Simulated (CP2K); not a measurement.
# BLYP-D3(BJ)/DZVP-MOLOPT-SR-GTH (core potential) run of C3H6O (propylene oxide)

What is the energy change on altering one bond length of C3H6O (propylene oxide) at BLYP-D3(BJ)/DZVP-MOLOPT-SR-GTH (core potential)? 

Program for the calculation: CP2K 2026.2.

1 further run of the same task is left out (set aside as unsound or not needed).

**The experiment to reproduce.**

NIST CCCBDB quotes, for the gas: dipole moment 2.01 D.

How close the calculation comes is told below.

### 1 The molecule

C3H6O: 10 atoms, total charge 0, spin state singlet. SMILES: `CC1CO1`. The coordinates come from a PBE0-D4/def2-TZVP relaxation.

Bond lengths: C1–C2 1.495 Å, C2–C3 1.459 Å, C2–O4 1.420 Å, C3–O4 1.418 Å, C1–H5 1.091 Å, C1–H6 1.093 Å, C1–H7 1.093 Å, C2–H8 1.090 Å, C3–H9 1.088 Å, C3–H10 1.087 Å. Some angles: C1–C2–C3 122.2°, C1–C2–O4 116.7°, C3–C2–O4 59.0°, C2–C3–O4 59.1°, C2–O4–C3 61.9°, C1–C2–H8 115.7°, C3–C2–H8 117.1°, O4–C2–H8 113.3°, C2–C1–H5 110.5°, C2–C1–H6 110.6°.

### 2 The energy at BLYP-D3(BJ)/DZVP-MOLOPT-SR-GTH (core potential)

The input, molecule.xyz:

```xyz
10

C      0.210800     0.403200    -1.162600
C      0.448800    -0.233800     0.169000
C     -0.546800    -0.202400     1.234900
O     -0.330600    -1.380700     0.475800
H     -0.858600     0.462700    -1.372600
H      0.629100     1.412900    -1.185300
H      0.685000    -0.176600    -1.958300
H      1.492600    -0.328400     0.468200
H     -1.496300     0.297800     1.056000
H     -0.234000    -0.254600     2.274900
```

The input, run.inp:

```
&FORCE_EVAL
    METHOD Quickstep
    &DFT
        BASIS_SET_FILE_NAME BASIS_MOLOPT
        POTENTIAL_FILE_NAME GTH_POTENTIALS
        &QS
            METHOD GPW
            EPS_DEFAULT 1.0E-10
        &END QS
        ! real-space grids
        &MGRID
            CUTOFF 400
            REL_CUTOFF 50
            NGRIDS 4
        &END MGRID
        ! cluster boundary conditions
        &POISSON
            PERIODIC NONE
            POISSON_SOLVER MULTIPOLE
        &END POISSON
        ! SCF settings
        &SCF
            SCF_GUESS ATOMIC
            EPS_SCF 1.0E-06
            MAX_SCF 100
            ADDED_MOS 3
            &DIAGONALIZATION
                ALGORITHM STANDARD
            &END DIAGONALIZATION
            &MIXING
                METHOD BROYDEN_MIXING
                ALPHA 0.4
                NBUFFER 8
            &END MIXING
        &END SCF
        ! exchange and correlation
        &XC
            &XC_FUNCTIONAL BLYP
            &END XC_FUNCTIONAL
            &VDW_POTENTIAL
                POTENTIAL_TYPE PAIR_POTENTIAL
                &PAIR_POTENTIAL
                    TYPE DFTD3(BJ)
                    PARAMETER_FILE_NAME dftd3.dat
                    REFERENCE_FUNCTIONAL BLYP
                    R_CUTOFF 15
                &END PAIR_POTENTIAL
            &END VDW_POTENTIAL
        &END XC
        ! extra output
        &PRINT
            &MOMENTS
                PERIODIC F
                REFERENCE COM
                MAX_MOMENT 1
            &END MOMENTS
            &MO ON
                ENERGIES T
                OCCUPATION_NUMBERS T
                NDIGITS 6
                &EACH
                    QS_SCF 0
                &END EACH
                ADD_LAST NUMERIC
            &END MO
            &HIRSHFELD OFF
            &END HIRSHFELD
        &END PRINT
    &END DFT
    &SUBSYS
        ! box in angstrom
        &CELL
            ABC 10 9.8 11.2
            PERIODIC NONE
        &END CELL
        &TOPOLOGY
            COORD_FILE_NAME molecule.xyz
            COORD_FILE_FORMAT XYZ
            &CENTER_COORDINATES
            &END CENTER_COORDINATES
        &END TOPOLOGY
        &KIND C
            BASIS_SET DZVP-MOLOPT-SR-GTH-q4
            POTENTIAL GTH-BLYP-q4
        &END KIND
        &KIND O
            BASIS_SET DZVP-MOLOPT-SR-GTH-q6
            POTENTIAL GTH-BLYP-q6
        &END KIND
        &KIND H
            BASIS_SET DZVP-MOLOPT-SR-GTH-q1
            POTENTIAL GTH-BLYP-q1
        &END KIND
    &END SUBSYS
&END FORCE_EVAL

&GLOBAL
    PROJECT run
    RUN_TYPE ENERGY
    PRINT_LEVEL MEDIUM
&END GLOBAL
```

Run with:

```console
$ OMP_NUM_THREADS=1 cp2k.psmp -i run.inp -o run.out
```

What it wrote:

```text
CP2K| version string:                                       CP2K version 2026.2
[...]
 GLOBAL| Method name                                                        CP2K
[...]
 GLOBAL| Run type                                                         ENERGY
[...]
 DFT| Spin restricted Kohn-Sham (RKS) calculation                            RKS
 DFT| Multiplicity                                                             1
[...]
 DFT| Charge                                                                   0
[...]
 FUNCTIONAL| BECKE88:
 FUNCTIONAL| LYP:
[...]
 QS| Method:                                                                 GPW
[...]
 QS| Density cutoff [a.u.]:                                                200.0
[...]
 QS| Relative density cutoff [a.u.]:                                        25.0
[...]
                             - Atoms:                                         10
[...]
                             - Spherical basis functions:                     82
[...]
 Number of electrons:                                                         24
[...]
     1 NoMix/Diag. 0.40E+00    0.6     0.89630975       -35.6859581077 -3.57E+01
[...]
    21 Broy./Diag. 0.40E+00    0.8     0.00000025       -36.5350432037  2.46E-06
  *** SCF run converged in    21 steps ***
[...]
  Overlap energy of the core charge distribution:               0.00000188173955
  Self energy of the core charge distribution:                -90.23547922297698
  Core Hamiltonian energy:                                     27.68270743827992
  Hartree energy:                                              36.86848932189056
  Exchange-correlation energy:                                -10.83921204059480
  Dispersion energy:                                           -0.01155058208127
  Total energy:                                               -36.53504320374302
[...]
                     Mulliken Population Analysis
 #  Atom  Element  Kind  Atomic population                           Net charge
       1     C        1          4.245297                             -0.245297
       2     C        1          3.913005                              0.086995
       3     C        1          4.027252                             -0.027252
       4     O        2          6.218867                             -0.218867
       5     H        3          0.929439                              0.070561
       6     H        3          0.926875                              0.073125
       7     H        3          0.926373                              0.073627
       8     H        3          0.933739                              0.066261
       9     H        3          0.940224                              0.059776
      10     H        3          0.938929                              0.061071
 # Total charge                             24.000000                  0.000000
[...]
  Dipole moment [Debye]
    X=  0.4569862E+00 Y=  0.1787648E+01 Z=  0.6001268E-01  Total=      1.8461102
 ENERGY| Total FORCE_EVAL ( QS ) energy [hartree]            -36.535043203743015
[...]
```

It took 17 s on 1 thread of AMD EPYC 9R45 (Zen 5), shared host; peak memory 1.5 GiB.

### 3 The distorted shape

The input, molecule.xyz:

```xyz
10

C     -0.624233     0.478879    -1.401958
C     -0.386233    -0.158121    -0.070358
C     -1.381833    -0.126721     0.995542
O     -1.165633    -1.305021     0.236442
H     -1.693633     0.538379    -1.611958
H     -0.205933     1.488579    -1.424658
H     -0.150033    -0.100921    -2.197658
H      1.492600    -0.328400     0.468200
H     -2.331333     0.373479     0.816642
H     -1.069033    -0.178921     2.035542
```

The input, job.inp:

```
&global
 project job
 run_type ENERGY
 print_level MEDIUM
&end global

&force_eval
 method QUICKSTEP
 &dft
  basis_set_file_name BASIS_MOLOPT
  potential_file_name GTH_POTENTIALS
  charge 0
  multiplicity 1
  ! Quickstep
  &qs
   method GPW
   eps_default 1.0E-10
  &end qs
  ! plane-wave cutoff in Ry
  &mgrid
   cutoff 400
   rel_cutoff 50
   ngrids 4
  &end mgrid
  &poisson
   periodic NONE
   poisson_solver MULTIPOLE
  &end poisson
  ! self-consistent field
  &scf
   scf_guess ATOMIC
   eps_scf 1.0E-06
   max_scf 80
   added_mos 3
   &diagonalization
    algorithm STANDARD
   &end diagonalization
   &mixing
    method DIRECT_P_MIXING
    alpha 0.4
   &end mixing
  &end scf
  ! functional
  &xc
   &xc_functional BLYP
   &end xc_functional
   &vdw_potential
    potential_type PAIR_POTENTIAL
    &pair_potential
     type DFTD3(BJ)
     parameter_file_name dftd3.dat
     reference_functional BLYP
     r_cutoff 15
    &end pair_potential
   &end vdw_potential
  &end xc
  ! extra output
  &print
   &moments
    periodic F
    reference COM
    max_moment 1
   &end moments
   &mo ON
    energies T
    occupation_numbers T
    ndigits 6
    &each
     qs_scf 0
    &end each
    add_last NUMERIC
   &end mo
   &hirshfeld OFF
   &end hirshfeld
  &end print
 &end dft
 &subsys
  &cell
   abc [angstrom] 10.8 9.8 11.2
   periodic NONE
  &end cell
  &topology
   coord_file_name molecule.xyz
   coord_file_format XYZ
   &center_coordinates
   &end center_coordinates
  &end topology
  &kind C
   basis_set DZVP-MOLOPT-SR-GTH-q4
   potential GTH-BLYP-q4
  &end kind
  &kind O
   basis_set DZVP-MOLOPT-SR-GTH-q6
   potential GTH-BLYP-q6
  &end kind
  &kind H
   basis_set DZVP-MOLOPT-SR-GTH-q1
   potential GTH-BLYP-q1
  &end kind
 &end subsys
&end force_eval
```

Run with:

```console
$ OMP_NUM_THREADS=1 cp2k.psmp -i job.inp > job.out 2>&1
```

What it wrote, shortened:

```text
CP2K| version string:                                       CP2K version 2026.2
[...]
 GLOBAL| Method name                                                        CP2K
[...]
 GLOBAL| Run type                                                         ENERGY
[...]
 DFT| Spin restricted Kohn-Sham (RKS) calculation                            RKS
 DFT| Multiplicity                                                             1
[...]
 DFT| Charge                                                                   0
[...]
 FUNCTIONAL| BECKE88:
 FUNCTIONAL| LYP:
[...]
 QS| Method:                                                                 GPW
[...]
 QS| Density cutoff [a.u.]:                                                200.0
[...]
 QS| Relative density cutoff [a.u.]:                                        25.0
[...]
                             - Atoms:                                         10
[...]
                             - Spherical basis functions:                     82
[...]
 Number of electrons:                                                         24
[...]
     1 P_Mix/Diag. 0.40E+00    0.8     0.89414577       -35.5772306017 -3.56E+01
[...]
    19 DIIS/Diag.  0.26E-06    0.9     0.00000013       -36.4041681312 -4.83E-13
  *** SCF run converged in    19 steps ***
[...]
  Overlap energy of the core charge distribution:               0.00000157608927
  Self energy of the core charge distribution:                -90.23547922297698
  Core Hamiltonian energy:                                     27.40825462920239
  Hartree energy:                                              37.13869470767007
  Exchange-correlation energy:                                -10.70326078819239
  Dispersion energy:                                           -0.01237903295405
  Total energy:                                               -36.40416813116169
[...]
                     Mulliken Population Analysis
 #  Atom  Element  Kind  Atomic population                           Net charge
       1     C        1          4.237721                             -0.237721
       2     C        1          3.976257                              0.023743
       3     C        1          4.034623                             -0.034623
[...]
  Dipole moment [Debye]
    X=  0.3861557E-01 Y=  0.1681628E+01 Z= -0.4737345E-01  Total=      1.6827384
 ENERGY| Total FORCE_EVAL ( QS ) energy [hartree]            -36.404168131161690
[...]
```

It took 18 s on 1 thread of AMD EPYC 9R45 (Zen 5), shared host; peak memory 0.96 GiB.

### 4 Summary of results

At BLYP-D3(BJ)/DZVP-MOLOPT-SR-GTH (core potential):

| quantity | value |
| --- | --- |
| first shape: total energy | -36.53504 Eh |
| first shape: dipole moment | 1.85 D |
| first shape: HOMO energy | -5.93 eV |
| first shape: LUMO energy | 2.06 eV |
| first shape: HOMO–LUMO gap | 7.99 eV |
| first shape: dispersion energy | -30.33 kJ/mol |
| distorted shape: total energy | -36.40417 Eh |
| distorted shape: dipole moment | 1.68 D |
| distorted shape: HOMO energy | -5.44 eV |
| distorted shape: LUMO energy | -1.35 eV |
| distorted shape: HOMO–LUMO gap | 4.09 eV |
| distorted shape: dispersion energy | -32.50 kJ/mol |
| energy change with the C2–H8 bond stretched from 1.090 to 1.962 Å | 3.561 eV |

With the C2–H8 bond stretched from 1.090 to 1.962 Å the energy rises by 3.56 eV (82 kcal/mol). The first shape isn't relaxed at this level, so the change isn't measured from a minimum. A restricted reference can't describe the breaking bond well at this length. The measured dipole moment is 2.01 D (NIST CCCBDB); the computed value is 0.16 D (8 %) too low.
